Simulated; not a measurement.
Question: BaTiO3 (cubic perovskite, space group No. 221) is relaxed with r²SCAN in a plane-wave PAW code. What lattice parameters of the conventional cell result?

Answer: a = 3.994 Å.

Question: Is it a metal or does it have a gap at this level?

Answer: A gap of 2.17 eV, indirect.

Measured, for comparison: gap (eV) 3.20 [temperature not stated; as given in Yu-ichiro Matsushita, Kazuma Nakamura, Atsushi Oshiyama, Physical Review B (2011), arXiv:1104.2769] against 2.17; a (Å) 4.001 [high temperature; as given in Yubo Zhang, Jianwei Sun, John P. Perdew et al., Physical review. B. (2017), arXiv:1702.04817] against 3.994. The calculation is for a static lattice.

Space group Pm-3m (cubic perovskite). This is a known high-temperature phase of the composition, computed here at zero pressure and temperature. The r²SCAN relaxation kept the symmetry of its start. At this level the phase is dynamically unstable (imaginary phonons). No spin polarisation was allowed. Spin–orbit coupling is left out wherever it is not named.

Potentials: the later of the program's two PAW sets.
